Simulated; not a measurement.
# PH (triplet): correlated methods under varied settings

Aim: run PH (triplet) at one geometry under a spread of methods and options, and see what each costs and gives.

Method: the settings change from run to run; program: unnamed code, Gaussian basis.

13 further runs of the same task are left out: 8 that didn't finish, 5 set aside as unsound or not needed. Runs told in other sessions of the task aren't counted.

### 1 The system

The geometry is a PBE0/def2-TZVPD stationary point (not a proven minimum) of the parent state, kept for this charge and spin.

2 atoms, charge 0, spin multiplicity 3.

Atoms are counted from 1 here; the program's logs count them from 0.

Bond lengths: P1–H2 1.559 Å.

### 2 MRCISD+Q(relaxed)(2,8)/def2-SVPD

in.yaml

```yaml
crystal:
  periodic: [false, false, false]
  atoms:
    - {symbol: P, position_ang: [0.000000, 0.000000, 0.000000]}
    - {symbol: H, position_ang: [0.000000, 0.000000, 1.558600]}
basis:
  gaussian: {orbitals: def2-SVPD}
magnetization: {spin_polarized: false, initial_magnetization: 2}
correlation: {method: fic_mrcisd_q_relaxed, electrons: outside_noble_gas, active_space: {window: {electrons: 2, orbitals: 8}, states: [{multiplicity: 3, weights: [1, 1, 1, 1]}], root: 3}}
```

Launch:

```
> dft run in.yaml --threads 1 --pin off --events-out ev --progress --plain --max-ram 2393MiB
```

Output:

```text
Functional definition: HF
  name "HF"
  cite "Fock, Z. Phys. 61, 126 (1930) doi:10.1007/BF01340294"
  parent pbe
  exchange = exact_x
  correlation = 0
463 factors; integrals over basis functions are off by at most 1.4e-7 eV
mean field evaluation 1: about -9283.3264 eV, gradient 5.6e0 eV
mean field evaluation 2: about -9283.3263 eV, gradient 5.6e0 eV
mean field evaluation 4: about -9283.5702 eV, gradient 4.4e-1 eV
mean field evaluation 8: about -9283.5718 eV, gradient 6.6e-5 eV
mean field -9283.57184661 eV, -341.1649727319 hartree, gradient 4.6e-7 eV, S^2 2.000000; 0 other end points of the search recorded, 0 dependent functions left out
reference -9283.57184661 eV, -341.1649727319 hartree; 9, 7 occupied and 23, 25 virtual orbitals, 463 factors
state -9283.63520833 eV, -341.1673012321 hartree
state -9277.74008381 eV, -340.9506594018 hartree
state -9277.73869900 eV, -340.9506085111 hartree
state -9275.86045751 eV, -340.8815844096 hartree
contracted CI cycle   1: correlation 0.00000000 eV, 0.0000000000 hartree, residual 1.21e1 eV
contracted CI cycle   2: correlation -2.89076012 eV, -0.1062334751 hartree, residual 2.52e0 eV
contracted CI cycle   3: correlation -3.03647835 eV, -0.1115885210 hartree, residual 8.45e-1 eV
contracted CI cycle   4: correlation -3.05305048 eV, -0.1121975356 hartree, residual 2.96e-1 eV
contracted CI cycle   5: correlation -3.05510807 eV, -0.1122731509 hartree, residual 9.36e-2 eV
contracted CI cycle   6: correlation -3.05532048 eV, -0.1122809568 hartree, residual 2.97e-2 eV
contracted CI cycle   7: correlation -3.05534330 eV, -0.1122817952 hartree, residual 1.01e-2 eV
contracted CI cycle   8: correlation -3.05534568 eV, -0.1122818829 hartree, residual 2.70e-3 eV
contracted CI cycle   9: correlation -3.05534585 eV, -0.1122818890 hartree, residual 6.95e-4 eV
state -9283.63520833 eV, -341.1673012321 hartree; corrected -9286.93476273 eV, -341.2885576199 hartree
contracted CI cycle   1: correlation 0.00000000 eV, 0.0000000000 hartree, residual 1.22e1 eV
contracted CI cycle   2: correlation -3.00966218 eV, -0.1106030452 hartree, residual 2.41e0 eV
contracted CI cycle   3: correlation -3.17676813 eV, -0.1167440753 hartree, residual 9.46e-1 eV
contracted CI cycle   4: correlation -3.20350387 eV, -0.1177265958 hartree, residual 4.18e-1 eV
contracted CI cycle   5: correlation -3.20902174 eV, -0.1179293737 hartree, residual 2.16e-1 eV
contracted CI cycle   6: correlation -3.21087375 eV, -0.1179974338 hartree, residual 1.38e-1 eV
contracted CI cycle   7: correlation -3.21164176 eV, -0.1180256577 hartree, residual 6.92e-2 eV
contracted CI cycle   8: correlation -3.21192608 eV, -0.1180361062 hartree, residual 6.61e-2 eV
contracted CI cycle   9: correlation -3.21271450 eV, -0.1180650804 hartree, residual 1.73e-1 eV
contracted CI cycle  10: correlation -3.20190500 eV, -0.1176678386 hartree, residual 7.26e-1 eV
contracted CI cycle  11: correlation -3.20804743 eV, -0.1178935684 hartree, residual 1.06e-1 eV
contracted CI cycle  12: correlation -3.20834079 eV, -0.1179043493 hartree, residual 3.46e-2 eV
contracted CI cycle  13: correlation -3.20837599 eV, -0.1179056428 hartree, residual 1.18e-2 eV
contracted CI cycle  14: correlation -3.20838029 eV, -0.1179058008 hartree, residual 4.14e-3 eV
contracted CI cycle  15: correlation -3.20838092 eV, -0.1179058241 hartree, residual 1.81e-3 eV
contracted CI cycle  16: correlation -3.20838108 eV, -0.1179058298 hartree, residual 1.22e-3 eV
contracted CI cycle  17: correlation -3.20838121 eV, -0.1179058349 hartree, residual 1.70e-3 eV
contracted CI cycle  18: correlation -3.20838177 eV, -0.1179058553 hartree, residual 4.03e-3 eV
contracted CI cycle  19: correlation -3.20837703 eV, -0.1179056810 hartree, residual 1.44e-2 eV
contracted CI cycle  20: correlation -3.20837961 eV, -0.1179057758 hartree, residual 2.29e-3 eV
contracted CI cycle  21: correlation -3.20837975 eV, -0.1179057813 hartree, residual 8.36e-4 eV
contracted CI cycle  22: correlation -3.20837978 eV, -0.1179057821 hartree, residual 4.16e-4 eV
contracted CI cycle  23: correlation -3.20837979 eV, -0.1179057824 hartree, residual 2.01e-4 eV
contracted CI cycle  24: correlation -3.20837979 eV, -0.1179057824 hartree, residual 8.16e-5 eV
state -9277.74008381 eV, -340.9506594018 hartree; corrected -9281.32746611 eV, -341.0824932700 hartree
contracted CI cycle   1: correlation -0.00000000 eV, -0.0000000000 hartree, residual 1.22e1 eV
contracted CI cycle   2: correlation -3.01147113 eV, -0.1106695227 hartree, residual 2.40e0 eV
contracted CI cycle   3: correlation -3.17707364 eV, -0.1167553027 hartree, residual 9.47e-1 eV
contracted CI cycle   4: correlation -3.20398158 eV, -0.1177441513 hartree, residual 4.14e-1 eV
contracted CI cycle   5: correlation -3.20935855 eV, -0.1179417513 hartree, residual 2.13e-1 eV
contracted CI cycle   6: correlation -3.21116235 eV, -0.1180080398 hartree, residual 1.37e-1 eV
contracted CI cycle   7: correlation -3.21190287 eV, -0.1180352535 hartree, residual 6.78e-2 eV
contracted CI cycle   8: correlation -3.21216397 eV, -0.1180448487 hartree, residual 6.21e-2 eV
contracted CI cycle   9: correlation -3.21276829 eV, -0.1180670571 hartree, residual 1.47e-1 eV
contracted CI cycle  10: correlation -3.19621405 eV, -0.1174586997 hartree, residual 1.21e0 eV
contracted CI cycle  11: correlation -3.20853294 eV, -0.1179114106 hartree, residual 1.20e-1 eV
contracted CI cycle  12: correlation -3.20889686 eV, -0.1179247845 hartree, residual 3.61e-2 eV
contracted CI cycle  13: correlation -3.20893650 eV, -0.1179262412 hartree, residual 1.22e-2 eV
contracted CI cycle  14: correlation -3.20894134 eV, -0.1179264192 hartree, residual 4.72e-3 eV
contracted CI cycle  15: correlation -3.20894235 eV, -0.1179264564 hartree, residual 2.73e-3 eV
contracted CI cycle  16: correlation -3.20894299 eV, -0.1179264798 hartree, residual 3.18e-3 eV
contracted CI cycle  17: correlation -3.20894468 eV, -0.1179265420 hartree, residual 6.94e-3 eV
contracted CI cycle  18: correlation -3.20899253 eV, -0.1179283002 hartree, residual 8.29e-2 eV
contracted CI cycle  19: correlation -3.20893265 eV, -0.1179260997 hartree, residual 9.77e-3 eV
contracted CI cycle  20: correlation -3.20893519 eV, -0.1179261933 hartree, residual 3.62e-3 eV
contracted CI cycle  21: correlation -3.20893561 eV, -0.1179262085 hartree, residual 1.46e-3 eV
contracted CI cycle  22: correlation -3.20893568 eV, -0.1179262112 hartree, residual 6.89e-4 eV
contracted CI cycle  23: correlation -3.20893570 eV, -0.1179262118 hartree, residual 3.16e-4 eV
contracted CI cycle  24: correlation -3.20893570 eV, -0.1179262119 hartree, residual 1.33e-4 eV
state -9277.73869900 eV, -340.9506085111 hartree; corrected -9281.31747629 eV, -341.0821261505 hartree
contracted CI cycle   1: correlation 0.00000000 eV, 0.0000000000 hartree, residual 1.18e1 eV
contracted CI cycle   2: correlation -2.88946014 eV, -0.1061857017 hartree, residual 2.52e0 eV
contracted CI cycle   3: correlation -3.06820194 eV, -0.1127543417 hartree, residual 1.00e0 eV
contracted CI cycle   4: correlation -3.09724182 eV, -0.1138215373 hartree, residual 4.04e-1 eV
contracted CI cycle   5: correlation -3.10667426 eV, -0.1141681732 hartree, residual 4.42e-1 eV
contracted CI cycle   6: correlation -3.13270654 eV, -0.1151248418 hartree, residual 1.07e0 eV
contracted CI cycle   7: correlation -3.08228957 eV, -0.1132720524 hartree, residual 5.94e-1 eV
contracted CI cycle   8: correlation -3.09150435 eV, -0.1136106892 hartree, residual 2.20e-1 eV
contracted CI cycle   9: correlation -3.09385296 eV, -0.1136969992 hartree, residual 1.41e-1 eV
contracted CI cycle  10: correlation -3.09477034 eV, -0.1137307124 hartree, residual 9.11e-2 eV
contracted CI cycle  11: correlation -3.09582981 eV, -0.1137696471 hartree, residual 1.98e-1 eV
contracted CI cycle  12: correlation -3.09356104 eV, -0.1136862712 hartree, residual 1.55e-1 eV
contracted CI cycle  13: correlation -3.09410962 eV, -0.1137064314 hartree, residual 5.23e-2 eV
contracted CI cycle  14: correlation -3.09419283 eV, -0.1137094893 hartree, residual 2.44e-2 eV
contracted CI cycle  15: correlation -3.09422128 eV, -0.1137105345 hartree, residual 1.67e-2 eV
contracted CI cycle  16: correlation -3.09423524 eV, -0.1137110478 hartree, residual 1.30e-2 eV
contracted CI cycle  17: correlation -3.09428259 eV, -0.1137127878 hartree, residual 5.65e-2 eV
contracted CI cycle  18: correlation -3.09421229 eV, -0.1137102042 hartree, residual 1.52e-2 eV
contracted CI cycle  19: correlation -3.09421819 eV, -0.1137104212 hartree, residual 4.53e-3 eV
contracted CI cycle  20: correlation -3.09421883 eV, -0.1137104445 hartree, residual 2.13e-3 eV
contracted CI cycle  21: correlation -3.09421896 eV, -0.1137104496 hartree, residual 9.81e-4 eV
contracted CI cycle  22: correlation -3.09421907 eV, -0.1137104534 hartree, residual 1.56e-3 eV
contracted CI cycle  23: correlation -3.09421864 eV, -0.1137104375 hartree, residual 3.80e-3 eV
contracted CI cycle  24: correlation -3.09421890 eV, -0.1137104471 hartree, residual 8.87e-4 eV
contracted CI cycle  25: correlation -3.09421893 eV, -0.1137104483 hartree, residual 4.48e-4 eV
contracted CI cycle  26: correlation -3.09421894 eV, -0.1137104486 hartree, residual 3.49e-4 eV
contracted CI cycle  27: correlation -3.09421895 eV, -0.1137104490 hartree, residual 3.99e-4 eV
contracted CI cycle  28: correlation -3.09421890 eV, -0.1137104472 hartree, residual 1.71e-3 eV
contracted CI cycle  29: correlation -3.09421893 eV, -0.1137104483 hartree, residual 2.46e-4 eV
contracted CI cycle  30: correlation -3.09421893 eV, -0.1137104484 hartree, residual 9.61e-5 eV
contracted CI cycle  31: correlation -3.09421893 eV, -0.1137104484 hartree, residual 4.66e-5 eV
state -9275.86045751 eV, -340.8815844096 hartree; corrected -9279.23750777 eV, -341.0056887174 hartree
Total energy: -9279.23750777 eV, -341.0056887174 hartree
```

It took 7 s on 1 thread of Arm Neoverse V1, shared host.

From the report: 32 determinants; active occupations (of the averaged states) 0.75, 0.50, 0.50, 0.25, 0.00, 0.00, 0.00, 0.00.

### 3 MP2 on ROHF/aug-cc-pVDZ

in.yaml

```yaml
crystal:
  periodic: [false, false, false]
  atoms:
    - {symbol: P, position_ang: [0.000000, 0.000000, 0.000000]}
    - {symbol: H, position_ang: [0.000000, 0.000000, 1.558600]}
basis:
  gaussian: {orbitals: aug-cc-pVDZ}
magnetization: {spin_polarized: false, initial_magnetization: 2}
correlation: {method: mp2, electrons: valence}
```

Same command.

Output:

```text
Functional definition: HF
  name "HF"
  cite "Fock, Z. Phys. 61, 126 (1930) doi:10.1007/BF01340294"
  parent pbe
  exchange = exact_x
  correlation = 0
365 factors; integrals over basis functions are off by at most 1.1e-3 eV
mean field evaluation 1: about -9286.2589 eV, gradient 5.6e0 eV
mean field evaluation 2: about -9286.2589 eV, gradient 5.6e0 eV
mean field evaluation 4: about -9286.5806 eV, gradient 5.4e-1 eV
mean field evaluation 8: about -9286.5836 eV, gradient 6.5e-5 eV
mean field -9286.58357357 eV, -341.2756516561 hartree, gradient 1.1e-6 eV, S^2 2.000000; 0 other end points of the search recorded, 0 dependent functions left out
mean field evaluation 16: about -9286.7580 eV, gradient 1.9e-1 eV
5 core orbitals not correlated: weight in the atoms' cores, before any rotation towards them, 1.000 or more for the frozen orbitals, at most 0.000 for the correlated occupied ones
reference -9286.58357357 eV, -341.2756516561 hartree; 4, 2 occupied and 27, 29 virtual orbitals, 365 factors
second order -2.48637704 eV of doubles, -0.09313369 eV of singles
Total energy: -9289.16308429 eV, -341.3704469269 hartree
```

Wall time 0.24 s (1 thread of Arm Neoverse V1, shared host).

### 4 BCCD(T) on UHF/6-31++G**

in.yaml

```yaml
crystal:
  periodic: [false, false, false]
  atoms:
    - {symbol: P, position_ang: [0.000000, 0.000000, 0.000000]}
    - {symbol: H, position_ang: [0.000000, 0.000000, 1.558600]}
basis:
  gaussian: {orbitals: "6-31++G**"}
magnetization: {spin_polarized: true, initial_magnetization: 2}
correlation: {method: bccd_t, electrons: all}
scf: {omitted_lower_state_checks: [cluster_reference]}
```

Same command.

Output:

```text
Functional definition: HF
  name "HF"
  cite "Fock, Z. Phys. 61, 126 (1930) doi:10.1007/BF01340294"
  parent pbe
  exchange = exact_x
  correlation = 0
these checks for a lower state are left out or cut short: cluster_reference
253 factors; integrals over basis functions are off by at most 1.2e-3 eV
mean field evaluation 1: about -9285.8263 eV, gradient 5.2e0 eV
mean field evaluation 2: about -9285.8279 eV, gradient 5.2e0 eV
mean field evaluation 4: about -9286.1721 eV, gradient 5.0e-1 eV
mean field evaluation 8: about -9286.1765 eV, gradient 5.0e-4 eV
mean field -9286.17651096 eV, -341.2606923812 hartree, gradient 1.3e-6 eV, S^2 2.019310; 0 other end points of the search recorded, 0 dependent functions left out
reference -9286.17651096 eV, -341.2606923812 hartree; 9, 7 occupied and 20, 22 virtual orbitals, 253 factors
second order -2.39359809 eV of doubles, -0.00000000 eV of singles
cycle   1  -2.79786525 eV  change   -4.0e-1 eV  update   5.0e-2
cycle   2  -2.96024503 eV  change   -1.6e-1 eV  update   2.1e-2
cycle   3  -2.96535724 eV  change   -5.1e-3 eV  update   6.2e-3
cycle   4  -2.96603530 eV  change   -6.8e-4 eV  update   1.7e-3
cycle   5  -2.96558994 eV  change    4.5e-4 eV  update   6.8e-4
cycle   6  -2.96552471 eV  change    6.5e-5 eV  update   2.7e-4
cycle   7  -2.96566889 eV  change   -1.4e-4 eV  update   8.5e-5
cycle   8  -2.96566223 eV  change    6.7e-6 eV  update   2.7e-5
cycle   9  -2.96565491 eV  change    7.3e-6 eV  update   1.1e-5
perturbative correction -0.06331286 eV, -0.0023267048 hartree
Total energy: -9289.20547873 eV, -341.3720048937 hartree
Checks for a lower state left out: cluster_reference
```

It took 0.81 s on 1 thread of Arm Neoverse V1, shared host.

From the report: ⟨S²⟩ of the determinant 2.019 (pure triplet: 2.00); correlation -3.0290 eV; largest double amplitude 0.08.

### 5 BCCD(T) on ROHF/aug-cc-pVDZ

in.yaml

```yaml
crystal:
  periodic: [false, false, false]
  atoms:
    - {symbol: P, position_ang: [0.000000, 0.000000, 0.000000]}
    - {symbol: H, position_ang: [0.000000, 0.000000, 1.558600]}
basis:
  gaussian: {orbitals: aug-cc-pVDZ}
magnetization: {spin_polarized: false, initial_magnetization: 2}
correlation: {method: bccd_t, electrons: all}
```

The command is unchanged.

Output:

```text
Functional definition: HF
  name "HF"
  cite "Fock, Z. Phys. 61, 126 (1930) doi:10.1007/BF01340294"
  parent pbe
  exchange = exact_x
  correlation = 0
365 factors; integrals over basis functions are off by at most 1.1e-3 eV
mean field evaluation 1: about -9286.2589 eV, gradient 5.6e0 eV
mean field evaluation 2: about -9286.2589 eV, gradient 5.6e0 eV
mean field evaluation 4: about -9286.5806 eV, gradient 5.4e-1 eV
mean field evaluation 8: about -9286.5836 eV, gradient 6.5e-5 eV
mean field evaluation 16: about -9286.5836 eV, gradient 1.1e-6 eV
mean field -9286.58357357 eV, -341.2756516561 hartree, gradient 1.1e-6 eV, S^2 2.000000; 0 other end points of the search recorded, 0 dependent functions left out
reference -9286.58357357 eV, -341.2756516561 hartree; 9, 7 occupied and 27, 29 virtual orbitals, 365 factors
second order -2.68061378 eV of doubles, -0.09351317 eV of singles
cycle   1  -3.24483964 eV  change   -4.7e-1 eV  update   5.2e-2
cycle   2  -3.39133244 eV  change   -1.5e-1 eV  update   1.9e-2
cycle   3  -3.39842655 eV  change   -7.1e-3 eV  update   5.6e-3
cycle   4  -3.39945506 eV  change   -1.0e-3 eV  update   1.8e-3
cycle   5  -3.39908716 eV  change    3.7e-4 eV  update   8.0e-4
cycle   6  -3.39896400 eV  change    1.2e-4 eV  update   2.7e-4
cycle   7  -3.39906163 eV  change   -9.8e-5 eV  update   7.2e-5
cycle   8  -3.39905245 eV  change    9.2e-6 eV  update   1.9e-5
perturbative correction -0.08621687 eV, -0.0031684117 hartree
Total energy: -9290.06884289 eV, -341.4037329414 hartree
```

It took 1.2 s on 1 thread of Arm Neoverse V1, shared host.

From the report: correlation -3.4853 eV; largest double amplitude 0.06.

### 6 CCSDT on UHF/cc-pVTZ-DK

in.yaml

```yaml
crystal:
  periodic: [false, false, false]
  atoms:
    - {symbol: P, position_ang: [0.000000, 0.000000, 0.000000]}
    - {symbol: H, position_ang: [0.000000, 0.000000, 1.558600]}
basis:
  gaussian: {orbitals: cc-pVTZ-DK}
magnetization: {spin_polarized: true, initial_magnetization: 2}
correlation: {method: ccsdt, electrons: outside_noble_gas}
accuracy: high
output: {forces: true}
```

Launched as before.

Output:

```text
Functional definition: HF
  name "HF"
  cite "Fock, Z. Phys. 61, 126 (1930) doi:10.1007/BF01340294"
  parent pbe
  exchange = exact_x
  correlation = 0
618 factors; integrals over basis functions are off by at most 3.9e-9 eV
mean field evaluation 1: about -9308.7814 eV, gradient 5.5e0 eV
mean field evaluation 2: about -9308.7828 eV, gradient 5.5e0 eV
mean field evaluation 4: about -9309.1716 eV, gradient 6.1e-1 eV
mean field evaluation 8: about -9309.1783 eV, gradient 2.7e-3 eV
mean field evaluation 16: about -9309.1027 eV, gradient 2.2e0 eV
mean field -9309.17826997 eV, -342.1059914337 hartree, gradient 1.3e-8 eV, S^2 2.025819; 0 other end points of the search recorded, 0 dependent functions left out
5 core orbitals not correlated: weight in the atoms' cores, before any rotation towards them, 1.000 or more for the frozen orbitals, at most 0.000 for the correlated occupied ones
reference -9309.17826997 eV, -342.1059914337 hartree; 4, 2 occupied and 39, 41 virtual orbitals, 618 factors
second order -2.91597717 eV of doubles, -0.00000000 eV of singles
cycle   1  -3.38491402 eV  change   -4.7e-1 eV  update   6.3e-2
cycle   2  -3.72486844 eV  change   -3.4e-1 eV  update   2.9e-2
cycle   3  -3.73984246 eV  change   -1.5e-2 eV  update   9.0e-3
cycle   4  -3.74026292 eV  change   -4.2e-4 eV  update   4.1e-3
cycle   5  -3.74119437 eV  change   -9.3e-4 eV  update   1.2e-3
cycle   6  -3.74049351 eV  change    7.0e-4 eV  update   6.2e-4
cycle   7  -3.74076250 eV  change   -2.7e-4 eV  update   2.7e-4
cycle   8  -3.74104854 eV  change   -2.9e-4 eV  update   1.5e-4
cycle   9  -3.74090307 eV  change    1.5e-4 eV  update   7.7e-5
cycle  10  -3.74090333 eV  change   -2.6e-7 eV  update   2.8e-5
cycle  11  -3.74093123 eV  change   -2.8e-5 eV  update   1.1e-5
cycle  12  -3.74093302 eV  change   -1.8e-6 eV  update   2.8e-6
cycle  13  -3.74093131 eV  change    1.7e-6 eV  update   1.2e-6
cycle  14  -3.74093001 eV  change    1.3e-6 eV  update   3.8e-7
cycle  15  -3.74093002 eV  change   -1.8e-8 eV  update   1.4e-7
cycle  16  -3.74093013 eV  change   -1.0e-7 eV  update   5.9e-8
cycle  17  -3.74093017 eV  change   -4.4e-8 eV  update   3.0e-8
cycle  18  -3.74093017 eV  change   -1.4e-9 eV  update   1.9e-8
cycle  19  -3.74093019 eV  change   -2.2e-8 eV  update   1.4e-8
cycle  20  -3.74093020 eV  change   -8.1e-9 eV  update   6.7e-9
cycle  21  -3.74093020 eV  change   -2.4e-9 eV  update   2.5e-9
cycle  22  -3.74093020 eV  change    1.8e-9 eV  update   1.1e-9
cycle  23  -3.74093020 eV  change   6.6e-10 eV  update  6.0e-10
the calculation of the forces begins
Total energy: -9312.91920017 eV, -342.2434680829 hartree
Relativity: scalar
Atom 0 at     0.000000     0.000000     0.000000 Å, force    -0.000000    -0.000000     1.853786 eV/Å
Atom 1 at     0.000000     0.000000     1.558600 Å, force     0.000000     0.000000    -1.853786 eV/Å
Dipole moment:     0.000000    -0.000000     0.057591 e Å
```

It took 62 s on 1 thread of Arm Neoverse V1, shared host; peak memory 0.58 GiB.

From the report: ⟨S²⟩ of the determinant 2.026 (pure triplet: 2.00); correlation -3.7409 eV; T1 0.018; largest double amplitude 0.07.

### 7 All runs side by side

Where basis and cores are those of an earlier FCI/aug-cc-pVDZ run (-9289.9077 eV), and the records show the same count of frozen orbitals and kind of state, the miss against it is given; a blank cell means that this couldn't be shown.

```csv
level,correlated,functions,energy (eV),from FCI (meV),time
"MRCISD+Q(relaxed)(2,8)/def2-SVPD (excited root 3 of an average)",outside noble gas,32,-9279.2375,,7 s
MP2 on ROHF/aug-cc-pVDZ,valence,36,-9289.1631,744.6,0.24 s
BCCD(T) on UHF/6-31++G**,all,29,-9289.2055,,0.81 s
BCCD(T) on ROHF/aug-cc-pVDZ,all,36,-9290.0688,,1.2 s
CCSDT on UHF/cc-pVTZ-DK,outside noble gas,48,-9312.9192,,62 s
```

### 8 Outcome

| quantity | value |
| --- | --- |
| runs | 5 |
| quickest | MP2 on ROHF/aug-cc-pVDZ, 0.24 s |
| slowest | CCSDT on UHF/cc-pVTZ-DK, 62 s |

What this shows: Total energies in different bases, with other cores or another treatment of relativity can't be set against each other. CCSDT on UHF/cc-pVTZ-DK took 256 times as long as MP2 on ROHF/aug-cc-pVDZ; the jobs differ in more than the method.
